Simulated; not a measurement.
Ladder of methods for the magnetic moment of bcc Fe

Reference value: 2.13 μB (measured, temperature not stated, spin, per atom, our sources range from 1.98 to 2.13; as tabulated in Ekholm et al. (2018), arXiv:1806.11289).

```csv
level (code),value (μB),cell (Å³/atom)
LDA,1.99,10.40
PBE,___,11.34
rVV10,___,11.45
r²SCAN-D4,2.64,11.69
HSE06,2.87,12.34
LC-ωPBE,2.62,11.78
Hartree–Fock,3.52,11.78
```

Problem. Complete the blanks.

Solution. 
- PBE, value (μB): 2.16
- rVV10, value (μB): 2.10

Differences against the reference: LDA -0.14 μB, PBE +0.03 μB, rVV10 -0.03 μB, r²SCAN-D4 +0.51 μB, HSE06 +0.74 μB, LC-ωPBE +0.49 μB, Hartree–Fock +1.39 μB.

Once the reference is moved by up to 0.15 μB (a margin picked here for doubts on the reference and the settings, and for temperature and zero-point motion) and values within 0.02 μB count as equal, the nearest can be rVV10 (-0.03 μB), PBE (+0.03 μB) or LDA (-0.14 μB). Of all seven levels, Hartree–Fock (+1.39 μB) misses by most.

Computed moments are spin moments: for ferromagnetic elements the cell's total per atom, else within a sphere about the site; the measured reference is likewise the spin part alone. Other magnetic orders were not compared. Spin-polarised runs: LDA (parallel moments), PBE (parallel moments), rVV10 (parallel moments), r²SCAN-D4 (parallel moments), HSE06 (parallel moments), LC-ωPBE (parallel moments), Hartree–Fock (parallel moments). LC-ωPBE, Hartree–Fock: exact exchange on metals is sensitive to the k mesh and can open a false gap. Hartree–Fock: the PAW data were made under another functional than the one run. Values are at the level's own relaxed cell; LC-ωPBE at the r²SCAN cell; Hartree–Fock at the r²SCAN cell. Cutoffs and k meshes differ between the levels. The program's density-functional and Hartree–Fock values are scalar-relativistic unless marked +SOC, with PAW data made under PBE.

Differences are worked out from the printed values.
